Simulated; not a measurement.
For fcc Pt, LDA (PAW) gives:

- equilibrium lattice constant a = 3.894 Å
- bulk modulus = 307 GPa
- cohesive energy = 7.11 eV/atom
- elastic constant C11 = 381 GPa
- elastic constant C44 = 80.2 GPa
- polycrystal shear modulus = 69.1 GPa

Q: What does r²SCAN (plane waves, PAW) give for the same quantities?

A: 
- lattice constant a: 3.940 Å (increases by 1.2 %)
- bulk modulus: 271 GPa (drops by 12 %)
- cohesive energy: 5.68 eV/atom (falls by 1.43 eV/atom)
- elastic constant C11: 329 GPa (falls by 14 %)
- elastic constant C44: 58.7 GPa (decreases by 27 %)
- Voigt–Reuss–Hill shear modulus: 52.0 GPa (falls by 25 %)

For comparison: lattice constant a 3.913 Å (measured, static lattice: zero-point anharmonic expansion removed; as tabulated in Mejia-Rodriguez and Trickey (2018), arXiv:1807.09216); bulk modulus 289 GPa (measured, corrected for temperature and zero-point phonon effects; as tabulated in Levämäki et al. (2014), arXiv:1402.3671); elastic constant C11 358 GPa (measured, 0 K, low-temperature values given for 0 K; zero-point effects included; as tabulated in Li et al. (2021), arXiv:2102.01972); elastic constant C44 77.4 GPa (measured, 0 K, low-temperature values given for 0 K; zero-point effects included; as tabulated in Li et al. (2021), arXiv:2102.01972).

Changes are worked out from the printed values.

Unless a cell is named, each level is at its own relaxed cell (LDA 14.76, r²SCAN 15.29 Å³/atom).

Levels without +SOC leave out spin–orbit coupling, which shifts energies and cells of such heavy elements.

The crystal itself was run without spin with LDA, r²SCAN; a magnetic state was not tried in these runs. The free atom behind the cohesive energy has a moment of 2 μB with LDA but was set to zero moment with r²SCAN. The real atom's ground state is a triplet (5d⁹6s¹), so the change in cohesive energy also holds a change of atomic state.

The program's density-functional and Hartree–Fock values are scalar-relativistic unless marked +SOC, with PAW data made under PBE.
